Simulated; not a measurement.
CdO:
```cif
data_Cd4O4
_chemical_formula_sum 'Cd4 O4'
_space_group_name_H-M_alt 'Fm-3m'
_space_group_IT_number 225
_space_group_name_Hall '-F 4 2 3'
_cell_length_a 4.69078
_cell_length_b 4.69078
_cell_length_c 4.69078
_cell_angle_alpha 90.000
_cell_angle_beta 90.000
_cell_angle_gamma 90.000
loop_
_atom_site_label
_atom_site_type_symbol
_atom_site_symmetry_multiplicity
_atom_site_Wyckoff_symbol
_atom_site_fract_x
_atom_site_fract_y
_atom_site_fract_z
_atom_site_occupancy
Cd1 Cd 4 a 0.00000 0.00000 0.00000 1
O1 O 4 b 0.50000 0.50000 0.50000 1
```
(The calculation used a cell of 2 atoms; values per cell refer to that cell.)

This is the PBEsol-relaxed structure.

All from DFT-PBEsol with PAW potentials, unless another level is named. Give the formation energy from the elements (no fitted shifts).

-1.03 eV/atom.

Next, the density of states at the Fermi level?

0.05 states/eV per atom (mean over ±0.08 eV).

Give the gap with spin–orbit coupling.

none (metallic).

The cell was relaxed with PBEsol under the symmetry of its start. The measured gap is 0.84 eV (lower of two indirect gaps; 0 K or low temperature; 100 K; as given in E. Menéndez-Proupin, G. Gutiérrez, E. Palmero et al., Physical Review B (2004), arXiv:cond-mat/0405700), which this level misses. The references are the lowest solids computed at this level, not always the standard phases (solids in place of the gases). Spin–orbit coupling is left out wherever it is not named.

Potentials: the earlier of the program's two PAW sets. The files were generated under PBE; for other functionals the program regenerates the frozen cores, and for LDA and PBEsol the local potential too.
